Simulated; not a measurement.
With DFT-r²SCAN with PAW potentials, BaO in the rock salt structure (Fm-3m) relaxes to a = 5.544 Å. Ba has 6 nearest neighbours from 2.77 Å (octahedral); O has 6 nearest neighbours from 2.77 Å (octahedral). Against the elements it lies at -2.74 eV/atom, with no fitted shifts.

It is gapped at this level: 2.38 eV (direct). The valence maximum lies at X and the conduction minimum at X (3 equivalent valleys). HSE06 on the same cell gives 3.32 eV. Gap from r²SCAN with spin–orbit coupling: 2.34 eV. The electron mass is 0.39, 0.39, 1.2 mₑ (principal values). The hole mass is 0.42, 3.6, 3.6 mₑ (principal values).

The bulk modulus is 75.8 GPa. The relaxed-ion elastic constants in GPa are C11 = 131, C12 = 48.0, C44 = 34.5. The elastic constants imply a Debye temperature near 299 K. Perturbation theory gives ε∞ = 3.88. Letting the ions move raises it to ε0 = 59.2. Born charges are Ba +2.71, O -2.71 e. The phonon dispersion is stable (no imaginary branch). Without the LO–TO term the highest mode at Γ lies at 12.8 meV. Bader charges are Ba +1.48, O -1.48 e.

Measured, for comparison: gap (eV) 4.40 [temperature not stated; as given in arXiv:2211.14644] against 2.38 (2.34 with spin–orbit coupling); HSE06 3.32; a (Å) 5.540 [room temperature; 300 K; as given in Juan A. Santana, Jaron T. Krogel, Paul R. C. Kent et al., The Journal of Chemical Physics (2016), arXiv:1608.06321] against 5.544; B₀ (GPa) 74.1 [room temperature; 300 K; as given in Juan A. Santana, Jaron T. Krogel, Paul R. C. Kent et al., The Journal of Chemical Physics (2016), arXiv:1608.06321] against 75.8. The calculation is for a static lattice.

The r²SCAN relaxation kept the symmetry of its start. The references are the lowest solids computed at this level, not always the standard phases (solids in place of the gases). Scalar-relativistic: spin–orbit coupling is off unless named, which matters more the heavier the elements.

Potentials: the later of the program's two PAW sets.
